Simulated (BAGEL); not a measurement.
# C3H3N (acrylonitrile) at HF/6-31G(d) (density fitting with cc-pvqz-jkfit, spherical functions)

What is the energy change on altering one bond length of C3H3N (acrylonitrile) at HF/6-31G* (density fitting with cc-pvqz-jkfit, spherical functions)? 

Program for the calculation: BAGEL 1.2.2.

1 further run of the same task is left out (set aside as unsound or not needed). Runs told in other sessions of the task aren't counted.

**What was measured.**

NIST CCCBDB quotes, for the gas: dipole moment 3.87 D.

The runs below are set against these values where they give the same quantity.

**1. Starting point**

C3H3N has 7 atoms, charge 0, and is taken as a singlet. SMILES: `C=CC#N`. The shape is that of a PBE0-D4/def2-TZVP optimisation.

Bond lengths: C1–C2 1.329 Å, C2–C3 1.423 Å, C3–N4 1.152 Å, C1–H5 1.083 Å, C1–H6 1.083 Å, C2–H7 1.085 Å. Angles: C1–C2–C3 122.7°, C2–C3–N4 178.9°, C1–C2–H7 121.5°, C3–C2–H7 115.8°, C2–C1–H5 121.6°, C2–C1–H6 120.6°, H5–C1–H6 117.9°.

**2. The energy at HF/6-31G(d) (density fitting with cc-pvqz-jkfit, spherical functions)**

Input file hf.json:

```json
{ "bagel" : [

{
  "title" : "molecule",
  "basis" : "6-31gs.json",
  "df_basis" : "cc-pvqz-jkfit",
  "angstrom" : true,
  "geometry" : [
    { "atom" : "C", "xyz" : [   -0.540840,    0.829550,   -0.350560 ] },
    { "atom" : "C", "xyz" : [    0.371580,    0.105220,    0.289410 ] },
    { "atom" : "C", "xyz" : [    0.413320,   -1.315880,    0.218830 ] },
    { "atom" : "N", "xyz" : [    0.465120,   -2.465750,    0.175380 ] },
    { "atom" : "H", "xyz" : [   -1.304630,    0.366690,   -0.963300 ] },
    { "atom" : "H", "xyz" : [   -0.540500,    1.909410,   -0.272510 ] },
    { "atom" : "H", "xyz" : [    1.135950,    0.570750,    0.902750 ] }
  ]
},
{ "title" : "hf" },
{ "title" : "print", "file" : "orbitals.molden", "orbitals" : true }

]}
```

The basis set 6-31G* is read from a file made from the Basis Set Exchange's data (not shown).

The run is started by

```sh
$ BAGEL_NUM_THREADS=1 BAGEL hf.json > hf.out
```

Log:

```text
* using 1 threads per process

  ===============================================================
  ===============================================================

  *** Geometry ***

  { "atom" : "C", "xyz" : [     -1.022039,      1.567622,     -0.662462 ] },
  { "atom" : "C", "xyz" : [      0.702184,      0.198837,      0.546906 ] },
  { "atom" : "C", "xyz" : [      0.781062,     -2.486653,      0.413529 ] },
  { "atom" : "N", "xyz" : [      0.878949,     -4.659592,      0.331420 ] },
  { "atom" : "H", "xyz" : [     -2.465393,      0.692944,     -1.820373 ] },
  { "atom" : "H", "xyz" : [     -1.021397,      3.608262,     -0.514969 ] },
  { "atom" : "H", "xyz" : [      2.146634,      1.078561,      1.705950 ] },

  Number of auxiliary basis functions:      577

  Since a DF basis is specified, we compute 2- and 3-index integrals:
    o Being stored without compression. Storage requirement is 0.018 GB

  Number of basis functions:       62
  Number of electrons      :       28

    * METHOD: MOLECULE                             0.31

  *** RHF ***

  === Nuclear Repulsion ===
    90.5293706543

      * DIIS with orbital gradients will be used.

  === RHF iteration (6-31gs.json) ===
      0       -169.58316587          0.02446692           0.04
      1       -169.66513248          0.02110591           0.04
      2       -169.76309090          0.00284224           0.04
      3       -169.76578588          0.00079460           0.04
      4       -169.76600096          0.00019313           0.04
      5       -169.76601655          0.00008135           0.04
      6       -169.76601894          0.00002934           0.04
      7       -169.76601938          0.00000810           0.04
      8       -169.76601942          0.00000480           0.04
      9       -169.76601943          0.00000287           0.04
     10       -169.76601944          0.00000110           0.04
     11       -169.76601944          0.00000036           0.04
     12       -169.76601944          0.00000010           0.04
     13       -169.76601944          0.00000005           0.04
     14       -169.76601944          0.00000002           0.04
     15       -169.76601944          0.00000001           0.04
     16       -169.76601944          0.00000000           0.04
    * SCF iteration converged.

    * Permanent dipole moment:
           (    0.225001,    -1.671135,     0.050410) a.u.

    * METHOD: HF                                   0.78

    * METHOD: PRINT                                0.01

  ===============================================================
```

It took 1.2 s on 1 thread of Arm Neoverse V1, shared host.

**3. The distorted shape**

Input file calc.json:

```json
{ "bagel" : [

{
  "title" : "molecule",
  "basis" : "6-31gs.json",
  "df_basis" : "cc-pvqz-jkfit",
  "angstrom" : true,
  "geometry" : [
    { "atom" : "C", "xyz" : [      -0.814541,       1.046829,      -0.542533 ] },
    { "atom" : "C", "xyz" : [       0.371580,       0.105220,       0.289410 ] },
    { "atom" : "C", "xyz" : [       0.413320,      -1.315880,       0.218830 ] },
    { "atom" : "N", "xyz" : [       0.465120,      -2.465750,       0.175380 ] },
    { "atom" : "H", "xyz" : [      -1.578331,       0.583969,      -1.155273 ] },
    { "atom" : "H", "xyz" : [      -0.814201,       2.126689,      -0.464483 ] },
    { "atom" : "H", "xyz" : [       1.135950,       0.570750,       0.902750 ] }
  ]
},

{ "title" : "hf" },

{ "title" : "print", "file" : "orbitals.molden", "orbitals" : true }

]}
```

The basis set 6-31G* is read from a file made from the Basis Set Exchange's data (not shown).

The run is started by

```sh
$ BAGEL_NUM_THREADS=1 BAGEL calc.json > calc.out
```

Log:

```text
* using 1 threads per process

  ===============================================================
  ===============================================================

  *** Geometry ***

  { "atom" : "C", "xyz" : [     -1.539259,      1.978220,     -1.025239 ] },
  { "atom" : "C", "xyz" : [      0.702184,      0.198837,      0.546906 ] },
  { "atom" : "C", "xyz" : [      0.781062,     -2.486653,      0.413529 ] },
  { "atom" : "N", "xyz" : [      0.878949,     -4.659592,      0.331420 ] },
  { "atom" : "H", "xyz" : [     -2.982613,      1.103541,     -2.183150 ] },
  { "atom" : "H", "xyz" : [     -1.538617,      4.018860,     -0.877746 ] },
  { "atom" : "H", "xyz" : [      2.146634,      1.078561,      1.705950 ] },

  Number of auxiliary basis functions:      577

  Since a DF basis is specified, we compute 2- and 3-index integrals:
    o Being stored without compression. Storage requirement is 0.018 GB

  Number of basis functions:       62
  Number of electrons      :       28

    * METHOD: MOLECULE                             0.33

  *** RHF ***

  === Nuclear Repulsion ===
    84.5786122449

      * DIIS with orbital gradients will be used.

  === RHF iteration (6-31gs.json) ===
      0       -169.43944181          0.02509656           0.04
      1       -169.51733476          0.02339752           0.04
      2       -169.64949843          0.00277429           0.04
      3       -169.65280987          0.00095342           0.04
      4       -169.65308812          0.00037791           0.04
      5       -169.65313780          0.00013976           0.04
      6       -169.65314554          0.00004125           0.04
      7       -169.65314670          0.00001403           0.04
      8       -169.65314687          0.00000829           0.04
      9       -169.65314694          0.00000415           0.04
     10       -169.65314696          0.00000152           0.04
     11       -169.65314696          0.00000073           0.04
     12       -169.65314696          0.00000035           0.04
     13       -169.65314696          0.00000031           0.04
     14       -169.65314696          0.00000011           0.04
     15       -169.65314696          0.00000003           0.05
     16       -169.65314696          0.00000001           0.05
     17       -169.65314696          0.00000001           0.04
    * SCF iteration converged.

    * Permanent dipole moment:
           (    0.393558,    -1.825804,     0.167130) a.u.

    * METHOD: HF                                   0.86

    * METHOD: PRINT                                0.01

  ===============================================================
```

Run time: 1.4 s. Hardware: 1 thread of Arm Neoverse V1, shared host.

**4. Outcome**

Level: HF/6-31G* (density fitting with cc-pvqz-jkfit, spherical functions).

| quantity | value |
| --- | --- |
| first shape: total energy | -169.76602 Eh |
| first shape: dipole moment | 4.29 D |
| first shape: HOMO energy | -10.71 eV |
| first shape: LUMO energy | 2.66 eV |
| first shape: HOMO–LUMO gap | 13.37 eV |
| distorted shape: total energy | -169.65315 Eh |
| distorted shape: dipole moment | 4.77 D |
| distorted shape: HOMO energy | -9.03 eV |
| distorted shape: LUMO energy | 0.82 eV |
| distorted shape: HOMO–LUMO gap | 9.85 eV |
| energy change with the C1–C2 bond stretched from 1.329 to 1.728 Å | 3.071 eV |

In words: With the C1–C2 bond stretched from 1.329 to 1.728 Å the energy rises by 3.07 eV (71 kcal/mol). The first shape isn't relaxed at this level, so the change isn't measured from a minimum. Experiment gives 3.87 D for the dipole moment (NIST CCCBDB), so the computed value is 0.42 D (11 %) too high.
